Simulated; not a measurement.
# Anisole (C7H8O): single points with varied inputs

Aim: run anisole (C7H8O) under a spread of inputs, and see what each costs and gives.

Program: an electronic-structure code, Gaussian basis. Level of theory: the settings change from run to run. These are calculated values, not measurements.

**1. The molecule**

An earlier PBE0-D4 in a triple-zeta def2 set relaxation fixed the geometry.

16 atoms, charge 0, spin multiplicity 1.

Atoms are counted from 1 here; the program's logs count them from 0.

Bond lengths: C1–O2 1.405 Å, C1–H9 1.089 Å, C1–H10 1.096 Å, C1–H11 1.096 Å, O2–C3 1.353 Å, C3–C4 1.391 Å, C3–C8 1.394 Å, C4–C5 1.390 Å, C4–H12 1.082 Å, C5–C6 1.383 Å, C5–H13 1.084 Å, C6–C7 1.391 Å, C6–H14 1.083 Å, C7–C8 1.381 Å, C7–H15 1.084 Å, C8–H16 1.083 Å. Angles: O2–C1–H9 106.3°, O2–C1–H10 111.6°, O2–C1–H11 111.6°, H9–C1–H10 109.1°, H9–C1–H11 109.2°, H10–C1–H11 109.1°, C1–O2–C3 117.8°, O2–C3–C4 124.3°, O2–C3–C8 115.9°, C4–C3–C8 119.8°, C3–C4–C5 119.5°, C3–C4–H12 121.0°, C5–C4–H12 119.6°, C4–C5–C6 121.0°, C4–C5–H13 119.0°, C6–C5–H13 120.0°, C5–C6–C7 119.1°, C5–C6–H14 120.4° and more.

**2. SVWN5/x2c-TZVPPall**

Options: charge -1, multiplicity 2, finite nuclei.

in.yaml reads:

```yaml
crystal:
  periodic: [false, false, false]
  atoms:
    - {symbol: C, position_ang: [2.042113, -1.703162, -0.242863]}
    - {symbol: O, position_ang: [0.846736, -1.584624, 0.486726]}
    - {symbol: C, position_ang: [0.081875, -0.489170, 0.272266]}
    - {symbol: C, position_ang: [0.401529, 0.526755, -0.622063]}
    - {symbol: C, position_ang: [-0.458866, 1.609215, -0.763123]}
    - {symbol: C, position_ang: [-1.627460, 1.690799, -0.027714]}
    - {symbol: C, position_ang: [-1.938506, 0.670114, 0.863887]}
    - {symbol: C, position_ang: [-1.094529, -0.412051, 1.015928]}
    - {symbol: H, position_ang: [2.500270, -2.639118, 0.072548]}
    - {symbol: H, position_ang: [2.728594, -0.876664, -0.028100]}
    - {symbol: H, position_ang: [1.853415, -1.740868, -1.321500]}
    - {symbol: H, position_ang: [1.309320, 0.486757, -1.208924]}
    - {symbol: H, position_ang: [-0.202088, 2.396937, -1.462599]}
    - {symbol: H, position_ang: [-2.291431, 2.538559, -0.144807]}
    - {symbol: H, position_ang: [-2.850656, 0.718591, 1.447963]}
    - {symbol: H, position_ang: [-1.323317, -1.214872, 1.706574]}
basis:
  gaussian: {orbitals: x2c-TZVPPall, nuclear_model: gaussian}
total_charge: -1
magnetization: {spin_polarized: true, initial_magnetization: 1}
hamiltonian: {xc: {name: SVWN5}}
output: {forces: true}
```

Run with:

```bash
$ dft run in.yaml --threads 2 --pin off --events-out ev --progress --plain --max-ram 32768MiB --backend cuda --devices 0, --max-vram 18GiB
```

Output (excerpt; [...] marks lines left out):

```text
Functional definition: SVWN5
  name "SVWN5"
  cite "Dirac, Proc. Camb. Phil. Soc. 26, 376 (1930) doi:10.1017/S0305004100016108"
  cite "Slater, Phys. Rev. 81, 385 (1951) doi:10.1103/PhysRev.81.385"
  cite "Vosko, Wilk & Nusair, Can. J. Phys. 58, 1200 (1980) doi:10.1139/p80-159"
[...]
1883 factors; their error is unknown
[...]
mean field -9359.99680092 eV, -343.9735380000 hartree, gradient 9.5e-6 eV, S^2 0.751865; 8 other end points of the search recorded, 0 dependent functions left out
[...]
reference -9359.99684659 eV, -343.9735396783 hartree; 30, 29 occupied and 330, 331 virtual orbitals, 1883 factors
Total energy: -9359.99684659 eV, -343.9735396783 hartree
Relativity: scalar
Atom 0 at     2.042113    -1.703162    -0.242863 Å, force    -0.866506     0.004807     0.516789 eV/Å
Atom 1 at     0.846736    -1.584624     0.486726 Å, force     0.798057    -0.591218    -0.115093 eV/Å
Atom 2 at     0.081875    -0.489170     0.272266 Å, force    -0.211743     1.005125    -0.501164 eV/Å
Atom 3 at     0.401529     0.526755    -0.622063 Å, force     1.092437    -1.896284     0.525444 eV/Å
Atom 4 at    -0.458866     1.609215    -0.763123 Å, force    -0.729816     1.570887    -0.586516 eV/Å
Atom 5 at    -1.627460     1.690799    -0.027714 Å, force    -0.159236    -0.834302     0.676057 eV/Å
Atom 6 at    -1.938506     0.670114     0.863887 Å, force    -1.074678     1.979085    -0.569433 eV/Å
Atom 7 at    -1.094529    -0.412051     1.015928 Å, force     1.054858    -1.706876     0.394428 eV/Å
Atom 8 at     2.500270    -2.639118     0.072548 Å, force     0.169396    -0.362916     0.113984 eV/Å
Atom 9 at     2.728594    -0.876664    -0.028100 Å, force     0.219308     0.449657     0.022024 eV/Å
Atom 10 at     1.853415    -1.740868    -1.321500 Å, force    -0.086565     0.093426    -0.420183 eV/Å
Atom 11 at     1.309320     0.486757    -1.208924 Å, force     0.414194    -0.112578    -0.187673 eV/Å
Atom 12 at    -0.202088     2.396937    -1.462599 Å, force     0.062132     0.298969    -0.248850 eV/Å
Atom 13 at    -2.291431     2.538559    -0.144807 Å, force    -0.292289     0.344826    -0.027002 eV/Å
Atom 14 at    -2.850656     0.718591     1.447963 Å, force    -0.359696     0.081944     0.194467 eV/Å
Atom 15 at    -1.323317    -1.214872     1.706574 Å, force    -0.029853    -0.324554     0.212722 eV/Å
Dipole moment:     0.596211    -0.456709    -0.131132 e Å
```

Wall time 25 s (1 × H100 (card shared with other runs) with 2 threads of AMD EPYC 7R13, shared host); peak host memory 0.98 GiB.

Largest force 2.323 eV/Å, ⟨S²⟩ 0.752.

**3. CCSD/6-31++G****

This run has multiplicity 3, high accuracy.

Changes to in.yaml since step 2:

```diff
@@ -20,6 +20,6 @@
 basis:
-  gaussian: {orbitals: x2c-TZVPPall, nuclear_model: gaussian}
-total_charge: -1
-magnetization: {spin_polarized: true, initial_magnetization: 1}
-hamiltonian: {xc: {name: SVWN5}}
-output: {forces: true}
+  gaussian: {orbitals: "6-31++G**"}
+magnetization: {spin_polarized: true, initial_magnetization: 2}
+hamiltonian: {xc: {name: HF}}
+correlation: {method: ccsd}
+accuracy: high
```

Launched as before.

Output (excerpt; [...] marks lines left out):

```text
Functional definition: HF
  name "HF"
  cite "Fock, Z. Phys. 61, 126 (1930) doi:10.1007/BF01340294"
  parent pbe
[...]
4374 factors; integrals over basis functions are off by at most 1.9e-8 eV
[...]
mean field -9373.86146339 eV, -344.4830549481 hartree, gradient 1.8e-8 eV, S^2 2.310694; 8 other end points of the search recorded, 0 dependent functions left out
determinant -9373.86146339 eV, -344.4830549481 hartree, with singles and doubles -9404.87326815 eV, -345.6227177524 hartree
determinant -9373.70148019 eV, -344.4771756740 hartree, with singles and doubles -9404.62692930 eV, -345.6136649665 hartree
determinant -9373.66658948 eV, -344.4758934641 hartree, with singles and doubles -9404.66950809 eV, -345.6152297082 hartree
determinant -9373.27140856 eV, -344.4613708329 hartree, with singles and doubles -9404.73629245 eV, -345.6176839883 hartree
[...]
determinant -9373.70148019 eV, -344.4771756740 hartree, with singles and doubles -9404.64630605 eV, -345.6143770491 hartree
determinant -9373.66658948 eV, -344.4758934641 hartree, with singles and doubles -9404.65608321 eV, -345.6147363531 hartree
determinant -9373.27140856 eV, -344.4613708329 hartree, with singles and doubles -9404.72145655 eV, -345.6171387789 hartree
determinant -9372.86452474 eV, -344.4464181284 hartree, with singles and doubles -9404.28884956 eV, -345.6012407655 hartree
8 core orbitals not correlated: weight in the atoms' cores, before any rotation towards them, 1.000 or more for the frozen orbitals, at most 0.000 for the correlated occupied ones
reference -9373.86146339 eV, -344.4830549481 hartree; 22, 20 occupied and 170, 172 virtual orbitals, 4374 factors
second order -28.74282709 eV of doubles, -0.00000000 eV of singles
cycle   1  -30.98871495 eV  change    1.3e-7 eV  update   5.5e-6
[...]
cycle  20  -30.98873529 eV  change    1.8e-9 eV  update   2.8e-9
Total energy: -9404.85019868 eV, -345.6218699651 hartree
```

Wall time 1.9 min (1 × H100 (card shared with other runs) with 2 threads of AMD EPYC 7R13, shared host); peak host memory 2.8 GiB.

⟨S²⟩ 2.311, T1 0.030. The spin excess of 0.31 shows a contaminated determinant.

**4. CCSD/STO-3G**

Set apart from the defaults: density fitting with cc-pVTZ-jkfit.

Changes to in.yaml since step 3:

```diff
@@ -20,6 +20,4 @@
 basis:
-  gaussian: {orbitals: "6-31++G**"}
-magnetization: {spin_polarized: true, initial_magnetization: 2}
+  gaussian: {orbitals: STO-3G, fitting: {mean_field: cc-pVTZ-jkfit}}
 hamiltonian: {xc: {name: HF}}
 correlation: {method: ccsd}
-accuracy: high
```

Run with:

```bash
$ dft run in.yaml --threads 2 --pin off --events-out ev --progress --plain --max-ram 32768MiB --backend cpu
```

Output (excerpt; [...] marks lines left out):

```text
Functional definition: HF
  name "HF"
  cite "Fock, Z. Phys. 61, 126 (1930) doi:10.1007/BF01340294"
  parent pbe
[...]
872 factors; integrals over basis functions are off by at most 8.1e-4 eV
[...]
mean field -9260.26787316 eV, -340.3085675035 hartree, gradient 1.5e-6 eV, S^2 0.000000; 0 other end points of the search recorded, 0 dependent functions left out; unrestricted orbitals would lower it
[...]
8 core orbitals not correlated: weight in the atoms' cores, before any rotation towards them, 1.000 or more for the frozen orbitals, at most 0.000 for the correlated occupied ones
reference -9260.26787316 eV, -340.3085675035 hartree; 21, 21 occupied and 19, 19 virtual orbitals, 872 factors
second order -11.74085369 eV of doubles, -0.00000000 eV of singles
cycle   1  -13.25170655 eV  change    -1.5e0 eV  update   1.1e-1
[...]
cycle  10  -14.29533569 eV  change   -3.4e-7 eV  update   2.3e-5
Total energy: -9274.56320885 eV, -340.8339114006 hartree
```

Run time: 0.95 s. Hardware: 2 threads of AMD EPYC 7R13, shared host.

T1 0.007.

**5. wPBEh/def2-SVPD**

Changes to in.yaml since step 4:

```diff
@@ -20,4 +20,3 @@
 basis:
-  gaussian: {orbitals: STO-3G, fitting: {mean_field: cc-pVTZ-jkfit}}
-hamiltonian: {xc: {name: HF}}
-correlation: {method: ccsd}
+  gaussian: {orbitals: def2-SVPD}
+hamiltonian: {xc: {name: wPBEh}}
```

Launched as before.

Output (excerpt; [...] marks lines left out):

```text
Functional definition: wPBEh
  name "wPBEh"
  cite "Heyd, Scuseria & Ernzerhof, J. Chem. Phys. 118, 8207 (2003) doi:10.1063/1.1564060"
  cite "Krukau, Vydrov, Izmaylov & Scuseria, J. Chem. Phys. 125, 224106 (2006) doi:10.1063/1.2404663"
  cite "Heyd & Scuseria, J. Chem. Phys. 120, 7274 (2004) doi:10.1063/1.1668634"
  cite "Ernzerhof & Perdew, J. Chem. Phys. 109, 3313 (1998) doi:10.1063/1.476928"
  cite "Perdew, Burke & Ernzerhof, Phys. Rev. Lett. 77, 3865 (1996) doi:10.1103/PhysRevLett.77.3865"
  parent pbe
[...]
1880 factors; their error is unknown
216 factors; integrals over basis functions are off by at most 2.6e-7 eV
[...]
mean field -9419.54879581 eV, -346.1620334466 hartree, gradient 4.6e-5 eV, S^2 0.000000; 0 other end points of the search recorded, 0 dependent functions left out
reference -9419.54884379 eV, -346.1620352099 hartree; 29, 29 occupied and 198, 198 virtual orbitals, 1880 factors
Total energy: -9419.54884379 eV, -346.1620352099 hartree
```

Run time: 7 s. Hardware: 2 threads of AMD EPYC 7R13, shared host.

**6. B97M-V/aug-cc-pVTZ**

Set apart from the defaults: a grid of angular degree 47.

Changes to in.yaml since step 5:

```diff
@@ -20,3 +20,3 @@
 basis:
-  gaussian: {orbitals: def2-SVPD}
-hamiltonian: {xc: {name: wPBEh}}
+  gaussian: {orbitals: aug-cc-pVTZ, final_grid: {core_spheres: 20, valence_spheres: 16, degree: 47}}
+hamiltonian: {xc: {name: B97M-V}}
```

Run with:

```bash
$ dft run in.yaml --threads 2 --pin off --events-out ev --progress --plain --max-ram 32768MiB --backend cuda --devices 0, --max-vram 18GiB
```

Output (excerpt; [...] marks lines left out):

```text
Functional definition: B97M-V
  name "B97M-V"
  cite "Mardirossian & Head-Gordon, J. Chem. Phys. 142, 074111 (2015) doi:10.1063/1.4907719"
  cite "Becke, J. Chem. Phys. 107, 8554 (1997) doi:10.1063/1.475007"
  cite "Vydrov & Van Voorhis, J. Chem. Phys. 133, 244103 (2010) doi:10.1063/1.3521275"
  # Of w^i u^j: cxij and so on, Table III.
[...]
  gx(w, u) = cx00 + cx01*u + cx02*u^2 + (cx10 + cx11*u)*w
  gss(w, u) = css00 + css02*u^2 + css10*w + (css32*w^3 + css42*w^4)*u^2
  gos(w, u) = cos00 + cos01*u + cos03*u^3 + cos10*w + cos32*w^3*u^2
[...]
      + integral(e_c_pw_mod_opposite_spin*gos(b97_w_opposite, b97_u_opposite)) + vv10(b, c)
2110 factors; their error is unknown
[...]
mean field -9439.32103656 eV, -346.8886498919 hartree, gradient 3.9e-5 eV, S^2 0.000000; 0 other end points of the search recorded, 0 dependent functions left out
reference -9439.32115465 eV, -346.8886542319 hartree; 29, 29 occupied and 523, 523 virtual orbitals, 2110 factors
Total energy: -9439.32115465 eV, -346.8886542319 hartree
```

It took 14 s on 1 × H100 (card shared with other runs) with 2 threads of AMD EPYC 7R13, shared host; peak host memory 1.1 GiB.

(Part 1 of 2 ends here.)
